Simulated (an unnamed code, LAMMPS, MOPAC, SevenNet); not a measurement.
Ladder of methods for the elastic constant C44 of rutile SnO2

Reference value: 103 GPa (measured, temperature not stated, not corrected to a static lattice; as tabulated in Oses et al. (2018), arXiv:1811.08464).

```json
[
 {"level (code)": "ionic model lewis1985b (shell model, LAMMPS)", "value (GPa)": "105", "cell (Å³/atom)": "12.30"},
 {"level (code)": "ionic model pedone2006 (rigid ions, LAMMPS)", "value (GPa)": "125", "cell (Å³/atom)": "11.97"},
 {"level (code)": "PM6 semi-empirical Hartree-Fock (MOPAC)", "value (GPa)": "118", "cell (Å³/atom)": "14.14"},
 {"level (code)": "PM7 semi-empirical Hartree-Fock (MOPAC)", "value (GPa)": "42.3", "cell (Å³/atom)": "11.47"},
 {"level (code)": "SevenNet-l3i5", "value (GPa)": "81.3", "cell (Å³/atom)": "12.61"},
 {"level (code)": "LDA (unnamed code)", "value (GPa)": "(withheld)", "cell (Å³/atom)": "11.86"},
 {"level (code)": "PBE (unnamed code)", "value (GPa)": "(withheld)", "cell (Å³/atom)": "12.58"},
 {"level (code)": "PBEsol (unnamed code)", "value (GPa)": "89.4", "cell (Å³/atom)": "12.18"},
 {"level (code)": "r²SCAN (unnamed code)", "value (GPa)": "(withheld)", "cell (Å³/atom)": "12.09"},
 {"level (code)": "HSE06 (unnamed code)", "value (GPa)": "101", "cell (Å³/atom)": "12.02"},
 {"level (code)": "PBE0 (unnamed code)", "value (GPa)": "102", "cell (Å³/atom)": "12.01"}
]
```

Some entries are withheld; supply them.


- LDA (unnamed code), value (GPa): 94.4
- PBE (unnamed code), value (GPa): 84.6
- r²SCAN (unnamed code), value (GPa): 99.5

Differences against the reference: ionic model lewis1985b +1.9 %, ionic model pedone2006 +21 %, PM6 semi-empirical Hartree-Fock (MOPAC) +14.6 %, PM7 semi-empirical Hartree-Fock (MOPAC) -59 %, SevenNet-l3i5 -21 %, LDA -8.3 %, PBE -17.9 %, PBEsol -13.2 %, r²SCAN -3.4 %, HSE06 -1.9 %, PBE0 -1.0 %.

The reference's temperature isn't stated, so close values are not ranked against it. Off by more than 25 %, or 35 % on the side where a correction would as a rule narrow the miss (bounds picked here): PM7 semi-empirical Hartree-Fock (MOPAC) (-59 %).

The measured value isn't corrected to a static lattice, so vibrations enter the comparison. A static lattice is as a rule stiffer than a warm one, by over a tenth in soft solids.  PM6 semi-empirical Hartree-Fock (MOPAC), PM7 semi-empirical Hartree-Fock (MOPAC): the method was fitted mainly to molecules. PM6 semi-empirical Hartree-Fock (MOPAC), PM7 semi-empirical Hartree-Fock (MOPAC): the run uses a supercell at the zone centre in place of a k mesh. Each level is taken at its own relaxed cell. Cutoffs differ between the levels. The unnamed code's density-functional and Hartree–Fock values are scalar-relativistic unless marked +SOC, with PAW data made under PBE.

Empirical potentials (ionic model lewis1985b, ionic model pedone2006) are fitted to chosen data: where that held the value shown, agreement is built in, and what lay outside the fit can be far off. Machine-learned potentials (SevenNet-l3i5) are trained on DFT data: a solid inside that data is no test of them.

Differences are worked out from the printed values.
